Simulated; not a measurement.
With the unnamed program at the PBE level (PAW), Pd in the fcc (Cu type) structure (Fm-3m) relaxes to a = 3.942 Å. Pd has 12 nearest neighbours from 2.79 Å (cuboctahedral).

Electronic character: metallic (no gap).

An equation-of-state fit gives a bulk modulus of 168 GPa. The relaxed-ion elastic constants in GPa are C11 = 204, C12 = 151, C44 = 73.4. The elastic constants imply a Debye temperature near 278 K.

Measured, for comparison: a (Å) 3.876 [static lattice; 0 K; as given in Daniel Mejia-Rodriguez, S. B. Trickey, Physical review. B. (2018), arXiv:1807.09216] against 3.942; B₀ (GPa) 195 [static lattice; 0 K; as given in Vázquez-Parga, Fernández-Martínez, Viñes, J. Chem. Theory Comput. (2023), doi:10.1021/acs.jctc.3c00612] against 168; C11 (GPa) 234 [0 K or low temperature; 0 K; as given in Cristiano Malica, Andrea Dal Corso, Journal of Physics Condensed Matter (2021), arXiv:2109.00459] against 204. The calculation is for a static lattice.

The cell was relaxed with PBE under the symmetry of its start. No spin polarisation was allowed. As this level gives no gap, shear constants depend on the k-mesh and smearing (Fermi–Dirac, 0.1 eV here). On the denser mesh and wider smearing of the elastic run this cell carries a stress of 0.4 GPa. Scalar-relativistic: spin–orbit coupling is off unless named, which matters more the heavier the elements.

Potentials: the later of the program's two PAW sets.
